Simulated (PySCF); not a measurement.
Cl₄Si, triplet, at the geometry of the source list (a higher spin typed on purpose: for a closed-shell molecule this is an excited state); HF/3-21G run with PySCF.

The PySCF input:
```python
from pyscf import gto, scf

mol = gto.M(
    atom='''
Cl   -1.18100000   -1.20450000   -1.10200000
Si    0.00000000    0.00000000    0.00000000
Cl   -0.78700000    1.85430000    0.04460000
Cl    0.12880000   -0.72030000    1.87740000
Cl    1.83920000    0.07050000   -0.82000000
''',
    basis='3-21g',
    spin=2,
    verbose=4,
)

mf = scf.UHF(mol)
mf.init_guess = 'sap'
mf.kernel()
```

It wrote (shortened):

```
PySCF version 2.14.0

[INPUT] verbose = 4
[INPUT] num. atoms = 5
[INPUT] num. electrons = 82
[INPUT] charge = 0
[INPUT] spin (= nelec alpha-beta = 2S) = 2
[INPUT] symmetry False subgroup None
[INPUT] Mole.unit = angstrom
[INPUT] Symbol           X                Y                Z      unit          X                Y                Z       unit  Magmom
[INPUT]  1 Cl    -1.181000000000  -1.204500000000  -1.102000000000 AA   -2.231766553111  -2.276175117039  -2.082478189271 Bohr   0.0
[INPUT]  2 Si     0.000000000000   0.000000000000   0.000000000000 AA    0.000000000000   0.000000000000   0.000000000000 Bohr   0.0
[INPUT]  3 Cl    -0.787000000000   1.854300000000   0.044600000000 AA   -1.487214460033   3.504119152781   0.084281785156 Bohr   0.0
[INPUT]  4 Cl     0.128800000000  -0.720300000000   1.877400000000 AA    0.243396724844  -1.361169727524   3.547771826258 Bohr   0.0
[INPUT]  5 Cl     1.839200000000   0.070500000000  -0.820000000000 AA    3.475584288300   0.133225691782  -1.549575422143 Bohr   0.0

nuclear repulsion = 528.893277685299
number of shells = 35
number of NR pGTOs = 135
number of NR cGTOs = 65
basis = 3-21g
ecp = {}

******** <class 'pyscf.scf.uhf.UHF'> ********
method = UHF
initial guess = sap
damping factor = 0
level_shift factor = 0
DIIS = <class 'pyscf.scf.diis.CDIIS'>
diis_start_cycle = 1
diis_space = 8
diis_damp = 0
SCF conv_tol = 1e-09
SCF conv_tol_grad = None
SCF max_cycles = 50
direct_scf = True
direct_scf_tol = 1e-13
number electrons alpha = 42  beta = 40
Set gradient conv threshold to 3.16228e-05
Initial guess from superposition of atomic potentials (doi:10.1021/acs.jctc.8b01089)
This is the Gaussian fit version as described in doi:10.1063/5.0004046.
Found SAP basis sapgrasplarge
init E= -2116.37991831445

cycle= 1 E= -2116.32905017613  delta_E= 0.0509  |g|= 0.212  |ddm|= 8.97

cycle= 2 E= -2116.37410294923  delta_E= -0.0451  |g|= 0.091  |ddm|= 3.79

cycle= 3 E= -2116.38254997468  delta_E= -0.00845  |g|= 0.0367  |ddm|= 0.591

cycle= 4 E= -2116.38641918457  delta_E= -0.00387  |g|= 0.0207  |ddm|= 0.698

cycle= 5 E= -2116.38955527371  delta_E= -0.00314  |g|= 0.0241  |ddm|= 0.301

cycle= 6 E= -2116.38731398884  delta_E= 0.00224  |g|= 0.0214  |ddm|= 0.13

cycle= 7 E= -2116.38177336924  delta_E= 0.00554  |g|= 0.00912  |ddm|= 0.566

cycle= 8 E= -2116.3817356371  delta_E= 3.77e-05  |g|= 0.00647  |ddm|= 0.0899

cycle= 9 E= -2116.38191771721  delta_E= -0.000182  |g|= 0.0044  |ddm|= 0.0821

cycle= 10 E= -2116.38197193138  delta_E= -5.42e-05  |g|= 0.00311  |ddm|= 0.0744

cycle= 11 E= -2116.38204051481  delta_E= -6.86e-05  |g|= 0.00309  |ddm|= 0.0461

cycle= 12 E= -2116.38203180593  delta_E= 8.71e-06  |g|= 0.00307  |ddm|= 0.00569

cycle= 13 E= -2116.38196926177  delta_E= 6.25e-05  |g|= 0.00281  |ddm|= 0.0369

cycle= 14 E= -2116.38191965366  delta_E= 4.96e-05  |g|= 0.00255  |ddm|= 0.0483

cycle= 15 E= -2116.38193035077  delta_E= -1.07e-05  |g|= 0.00267  |ddm|= 0.0109

cycle= 16 E= -2116.38189496859  delta_E= 3.54e-05  |g|= 0.00229  |ddm|= 0.0232

cycle= 17 E= -2116.38180544609  delta_E= 8.95e-05  |g|= 0.00189  |ddm|= 0.102

cycle= 18 E= -2116.3817848956  delta_E= 2.06e-05  |g|= 0.00104  |ddm|= 0.0389

cycle= 19 E= -2116.38178311175  delta_E= 1.78e-06  |g|= 0.000732  |ddm|= 0.0298

cycle= 20 E= -2116.3817886646  delta_E= -5.55e-06  |g|= 0.000482  |ddm|= 0.0256

cycle= 21 E= -2116.38179082618  delta_E= -2.16e-06  |g|= 0.000305  |ddm|= 0.0121

cycle= 22 E= -2116.3817925077  delta_E= -1.68e-06  |g|= 0.000181  |ddm|= 0.017

cycle= 23 E= -2116.38179284841  delta_E= -3.41e-07  |g|= 0.000142  |ddm|= 0.00487

cycle= 24 E= -2116.38179299001  delta_E= -1.42e-07  |g|= 0.000126  |ddm|= 0.00273

cycle= 25 E= -2116.3817931229  delta_E= -1.33e-07  |g|= 0.000125  |ddm|= 0.00158

cycle= 26 E= -2116.38179318393  delta_E= -6.1e-08  |g|= 0.000126  |ddm|= 0.000639

cycle= 27 E= -2116.38179315088  delta_E= 3.31e-08  |g|= 0.000123  |ddm|= 0.000458

cycle= 28 E= -2116.38179316839  delta_E= -1.75e-08  |g|= 0.000123  |ddm|= 0.00184

cycle= 29 E= -2116.38179314864  delta_E= 1.98e-08  |g|= 0.000122  |ddm|= 0.000359

cycle= 30 E= -2116.38179309917  delta_E= 4.95e-08  |g|= 0.000116  |ddm|= 0.00107

cycle= 31 E= -2116.381793089  delta_E= 1.02e-08  |g|= 0.000118  |ddm|= 0.000839

cycle= 32 E= -2116.38179305783  delta_E= 3.12e-08  |g|= 0.000113  |ddm|= 0.000812

cycle= 33 E= -2116.38179306453  delta_E= -6.7e-09  |g|= 0.00011  |ddm|= 0.00118

cycle= 34 E= -2116.38179307066  delta_E= -6.13e-09  |g|= 0.000107  |ddm|= 0.000465

cycle= 35 E= -2116.38179313735  delta_E= -6.67e-08  |g|= 0.000106  |ddm|= 0.000881

cycle= 36 E= -2116.38179319234  delta_E= -5.5e-08  |g|= 0.000104  |ddm|= 0.000751

cycle= 37 E= -2116.38179336281  delta_E= -1.7e-07  |g|= 0.000105  |ddm|= 0.00223

cycle= 38 E= -2116.38179326935  delta_E= 9.35e-08  |g|= 0.000103  |ddm|= 0.00111

cycle= 39 E= -2116.38179324967  delta_E= 1.97e-08  |g|= 0.000102  |ddm|= 0.000188

cycle= 40 E= -2116.3817932113  delta_E= 3.84e-08  |g|= 9.82e-05  |ddm|= 0.000635

cycle= 41 E= -2116.38179313629  delta_E= 7.5e-08  |g|= 8.74e-05  |ddm|= 0.0021

cycle= 42 E= -2116.38179313624  delta_E= 5e-11  |g|= 7.4e-05  |ddm|= 0.00195

cycle= 43 E= -2116.38179316117  delta_E= -2.49e-08  |g|= 6.84e-05  |ddm|= 0.00197

cycle= 44 E= -2116.38179317116  delta_E= -1e-08  |g|= 7.12e-05  |ddm|= 0.000459

cycle= 45 E= -2116.38179317182  delta_E= -6.61e-10  |g|= 6.63e-05  |ddm|= 0.000826

cycle= 46 E= -2116.38179322209  delta_E= -5.03e-08  |g|= 6.6e-05  |ddm|= 0.00186

cycle= 47 E= -2116.38179322713  delta_E= -5.04e-09  |g|= 6.53e-05  |ddm|= 0.000196

cycle= 48 E= -2116.38179321735  delta_E= 9.78e-09  |g|= 6.51e-05  |ddm|= 0.000354

cycle= 49 E= -2116.38179320639  delta_E= 1.1e-08  |g|= 6.69e-05  |ddm|= 0.000496

cycle= 50 E= -2116.38179320617  delta_E= 2.13e-10  |g|= 6.39e-05  |ddm|= 0.00038
SCF not converged.
SCF energy = -2116.38179320617 after 50 cycles  <S^2> = 2.0246726  2S+1 = 3.0164035
```

Convergence was not reached.
